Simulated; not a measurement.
**Data sheet: Eu (DFT)**

Eu:
```cif
data_Eu
_chemical_formula_sum 'Eu1'
_space_group_name_H-M_alt 'P 1'
_space_group_IT_number 1
_cell_length_a 3.69570
_cell_length_b 3.69570
_cell_length_c 3.69570
_cell_angle_alpha 109.471
_cell_angle_beta 109.471
_cell_angle_gamma 109.471
loop_
_space_group_symop_operation_xyz
  'x, y, z'
loop_
_atom_site_label
_atom_site_type_symbol
_atom_site_fract_x
_atom_site_fract_y
_atom_site_fract_z
_atom_site_occupancy
Eu1 Eu 0.00000 0.00000 0.00000 1
```
Starting moments (μB, in the order of the atoms Eu): 7.2.

Space group Im-3m (No. 229), bcc (W type); conventional cell a = 4.2674 Å, b = 4.2674 Å, c = 4.2674 Å, α = 90.00°, β = 90.00°, γ = 90.00°.

Method: PBE+D3(BJ) (plane waves, PAW). Geometry: relaxed at this level of theory. Other levels are named where they apply.

Cell and energy:

| Property | Value |
|---|---|
| Volume per atom | 38.86 Å³ |
| Density | 6.49 g/cm³ |

Electronic structure:

| Item | Value |
|---|---|
| Electronic character | metallic (no gap) |
| Density of states at the Fermi level | 1.1 states/eV per atom (mean over ±0.08 eV) |

Magnetism:

| Property | Result |
|---|---|
| Magnetic order | ferromagnetic |
| Net moment | 7.22 μB per atom |

Mechanics:

| Quantity | Value |
|---|---|
| Bulk modulus (Birch–Murnaghan fit) | 15.4 GPa |
| Pressure derivative B′ | 3.6 |
| Elastic constants (relaxed ions, GPa) | C11 = 17.0, C12 = 14.7, C44 = 18.3 |
| Mechanical stability | stable (all eigenvalues of C positive) |

Measured values beside these (the calculation is for a static lattice, so differences also hold thermal and zero-point effects unless the basis says static lattice):

| quantity | measured | PBE+D3(BJ) | basis and source |
|---|---|---|---|
| B₀ (GPa) | 10.9 | 15.4 | room temperature; as given in arXiv:1012.3782 |

Symmetry was held in the PBE+D3(BJ) relaxation. Magnetic state: ferromagnetic, chosen from 3 collinear starts compared on coarse meshes (ties went to the first, and starts can fall back to one state), not a proven ground state. Textbook magnetic order: helical. The volume lies over 15 % below that of the usual cell of this phase: another minimum, or an error of the functional. Caveat: open 4f shells can settle in a state that is not the lowest. No Hubbard U is applied. The pairwise dispersion correction was not fitted to metals. As this level gives no gap, shear constants depend on the k-mesh and smearing (Fermi–Dirac, 0.1 eV here). Spin–orbit coupling is left out wherever it is not named.

Potentials: the later of the program's two PAW sets.
